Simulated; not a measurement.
# CH₃F (singlet): trial inputs and their diagnosis

3 inputs are run for CH₃F (singlet) as typed; the log has to tell whether the result can be used and what must change.

Program: an electronic-structure code, Gaussian basis. Level of theory: the settings change from run to run. These are calculated values, not measurements.

15 further runs of the same task are left out: 3 for a known fault of the program, 4 that didn't finish, 8 set aside as unsound or not needed.

**1. What is computed**

The geometry is a PBE0/def2-TZVP stationary point (not a proven minimum).

5 atoms, charge 0, spin multiplicity 1.

Atoms are counted from 1 here; the program's logs count them from 0.

Bond lengths: C1–F2 1.376 Å, C1–H3 1.092 Å, C1–H4 1.092 Å, C1–H5 1.092 Å. Angles: F2–C1–H3 109.1°, F2–C1–H4 109.1°, F2–C1–H5 109.1°, H3–C1–H4 109.9°, H3–C1–H5 109.9°, H4–C1–H5 109.9°.

As a file:

```xyz
5

C    -0.73657   -0.00762    0.00359
F     0.63973    0.00662   -0.00312
H    -1.10434    1.02095    0.00713
H    -1.08396   -0.52896    0.89844
H    -1.09271   -0.52593   -0.88957
```

**2. Attempt 1**

in.yaml reads:

```yaml
crystal:
  periodic: [false, false, false]
  atoms:
    - {symbol: C, position_ang: [-0.736572, -0.007618, 0.003592]}
    - {symbol: F, position_ang: [0.639728, 0.006617, -0.003120]}
    - {symbol: H, position_ang: [-1.104340, 1.020951, 0.007133]}
    - {symbol: H, position_ang: [-1.083963, -0.528956, 0.898437]}
    - {symbol: H, position_ang: [-1.092714, -0.525930, -0.889569]}
basis:
  gaussian: {orbitals: cc-pVDZ}
magnetization: {spin_polarized: false}
correlation: {method: qcisd_t, electrons: outside_noble_gas}
scf: {lower_state_search: off}
```

Run with:

```bash
$ dft run in.yaml --threads 1 --pin off --events-out ev --progress --plain --max-ram 2393MiB
```

Output:

```text
Error: YAML parse error: error: line 12 column 23: unknown variant `qcisd_t`, expected one of mp2, rpa, ccsd, ccsd_t, bccd, bccd_t, ccsdt, ccsdt_q, ccsdt_q_b, ccsdtq, fci, sc_nevpt2, fic_nevpt4_sd, fic_mrcisd_q, fic_mrcisd_q_relaxed
  --> <input>:12:23
   |
10 |   gaussian: {orbitals: cc-pVDZ}
11 | magnetization: {spin_polarized: false}
12 | correlation: {method: qcisd_t, electrons: outside_noble_gas}
   |                       ^ unknown variant `qcisd_t`, expected one of mp2, rpa, ccsd, ccsd_t, bccd, bccd_t, ccsdt, ccsdt_q, ccsdt_q_b, ccsdtq, fci, sc_nevpt2, fic_nevpt4_sd, fic_mrcisd_q, fic_mrcisd_q_relaxed
13 | scf: {lower_state_search: off}
   |
```

Wall time 0.03 s (1 thread of Arm Neoverse V2, shared host).

What is wrong: The run was refused. The method's name isn't one that the program knows. To mend it, name one from the list in the message.

**3. Attempt 2**

in.yaml reads:

```yaml
crystal:
  periodic: [false, false, false]
  atoms:
    - {symbol: C, position_ang: [-0.736572, -0.007618, 0.003592]}
    - {symbol: F, position_ang: [0.639728, 0.006617, -0.003120]}
    - {symbol: H, position_ang: [-1.104340, 1.020951, 0.007133]}
    - {symbol: H, position_ang: [-1.083963, -0.528956, 0.898437]}
    - {symbol: H, position_ang: [-1.092714, -0.525930, -0.889569]}
basis:
  gaussian: {orbitals: 6-31G}
magnetization: {spin_polarized: false}
correlation: {method: dmrg, electrons: outside_noble_gas}
accuracy: high
```

Same command.

Output:

```text
Error: YAML parse error: error: line 12 column 23: unknown variant `dmrg`, expected one of mp2, rpa, ccsd, ccsd_t, bccd, bccd_t, ccsdt, ccsdt_q, ccsdt_q_b, ccsdtq, fci, sc_nevpt2, fic_nevpt4_sd, fic_mrcisd_q, fic_mrcisd_q_relaxed
  --> <input>:12:23
   |
10 |   gaussian: {orbitals: 6-31G}
11 | magnetization: {spin_polarized: false}
12 | correlation: {method: dmrg, electrons: outside_noble_gas}
   |                       ^ unknown variant `dmrg`, expected one of mp2, rpa, ccsd, ccsd_t, bccd, bccd_t, ccsdt, ccsdt_q, ccsdt_q_b, ccsdtq, fci, sc_nevpt2, fic_nevpt4_sd, fic_mrcisd_q, fic_mrcisd_q_relaxed
13 | accuracy: high
   |
```

It took 0.03 s on 1 thread of Arm Neoverse V2, shared host.

**Diagnosis.** The run was refused. The method's name isn't one that the program knows. Cure: name one from the list in the message.

**4. Attempt 3**

in.yaml reads:

```yaml
crystal:
  periodic: [false, false, false]
  atoms:
    - {symbol: C, position_ang: [-0.736572, -0.007618, 0.003592]}
    - {symbol: F, position_ang: [0.639728, 0.006617, -0.003120]}
    - {symbol: H, position_ang: [-1.104340, 1.020951, 0.007133]}
    - {symbol: H, position_ang: [-1.083963, -0.528956, 0.898437]}
    - {symbol: H, position_ang: [-1.092714, -0.525930, -0.889569]}
basis:
  gaussian: {orbitals: def2-SVP, point_charges: [{charge: 1.00, position_ang: [5.347, 0.402, 0.508]}]}
correlation: {active_space: {ras: {orbitals: [7, 0, 34], electrons: 11, max_holes: 2, max_particles: 2}, fixed_orbitals: true}}
scf: {lower_state_search: light}
output: {forces: true}
```

Same command.

Output:

```text
Functional definition: HF
  name "HF"
  cite "Fock, Z. Phys. 61, 126 (1930) doi:10.1007/BF01340294"
  parent pbe
  exchange = exact_x
  correlation = 0
434 factors; integrals over basis functions are off by at most 1.2e-3 eV
mean field evaluation 1: about -3779.8572 eV, gradient 2.0e1 eV
mean field evaluation 2: about -3779.8597 eV, gradient 2.0e1 eV
mean field evaluation 4: about -3780.6928 eV, gradient 2.1e0 eV
mean field evaluation 8: about -3780.7030 eV, gradient 1.2e-4 eV
mean field -3780.70296842 eV, -138.9382714368 hartree, gradient 1.0e-6 eV, S^2 0.000000; 0 other end points of the search recorded, 0 dependent functions left out
reference -3780.70296842 eV, -138.9382714368 hartree; 9, 9 occupied and 34, 34 virtual orbitals, 434 factors
Error: 11 electrons in 41 orbitals form no window around the highest filled level of the reference
```

It took 0.12 s on 1 thread of Arm Neoverse V2, shared host.

What is wrong: The run stopped with an error. The electron count of the restricted space is wrong. Cure: count the correlated electrons again.

**5. How the runs ended**

```
attempt              level                ended                                                cause    time
      1  'qcisd_t'/cc-pVDZ              refused   the method's name isn't one that the program knows  0.03 s
      2       'dmrg'/6-31G              refused   the method's name isn't one that the program knows  0.03 s
      3      CISD/def2-SVP  stopped by an error  the electron count of the restricted space is wrong  0.12 s
```

2 refused, 1 stopped by an error.
